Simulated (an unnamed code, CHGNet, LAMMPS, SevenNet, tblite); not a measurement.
**Ladder of methods for the elastic constant C12 of rock-salt PbSe**

Reference value: 19.3 GPa (measured, temperature not stated, not corrected to a static lattice; as tabulated in Oses et al. (2018), arXiv:1811.08464).

| level (code) | value (GPa) | cell (Å³/atom) | difference (%) |
|---|---|---|---|
| ionic model fan2014 (rigid ions, LAMMPS) | 16.4 | 28.16 | -15.0 |
| GFN2-xTB (tblite) | 1.71 | 28.90 | -91 |
| CHGNet 0.3.0 | 31.8 | 30.04 | +65 |
| SevenNet-0 | 13.5 | 30.12 | -30 |
| SevenNet-l3i5 | 17.7 | 30.08 | -8.3 |
| LDA (unnamed code) | 11.8 | 27.57 | -39 |
| PBE (unnamed code) | 12.4 | 30.05 | -36 |
| PBEsol (unnamed code) | 11.6 | 28.42 | -40 |
| r²SCAN (unnamed code) | 13.3 | 29.47 | -31 |

Leaving aside ionic model fan2014 (such potentials are often fitted to it): The reference's temperature isn't stated, so close values are not ranked against it. Off by more than 25 %, or 35 % on the side where a correction would as a rule narrow the miss (bounds picked here): GFN2-xTB (-91 %), CHGNet 0.3.0 (+65 %), PBEsol (-40 %), LDA (-39 %), PBE (-36 %), r²SCAN (-31 %), SevenNet-0 (-30 %).

The reference isn't brought to a static lattice, while the calculations are for one, so the differences are not the levels' errors alone.  Density-functional levels without +SOC have no spin–orbit coupling. GFN2-xTB: the method was fitted mainly to molecules. GFN2-xTB: the run uses a supercell at the zone centre in place of a k mesh. LDA: the solid has no gap at this level, which affects its response. Each level is taken at its own relaxed cell. Cutoffs and k meshes differ between the levels. The unnamed code's density-functional and Hartree–Fock values are scalar-relativistic unless marked +SOC, with PAW data made under PBE.

Empirical potentials (ionic model fan2014) are fitted to chosen data: where that held the value shown, agreement is built in, and what lay outside the fit can be far off. Machine-learned potentials (CHGNet 0.3.0, SevenNet-0, SevenNet-l3i5) are trained on DFT data: a solid inside that data is no test of them.

Differences are worked out from the printed values.

The unnamed code is an electronic-structure program.
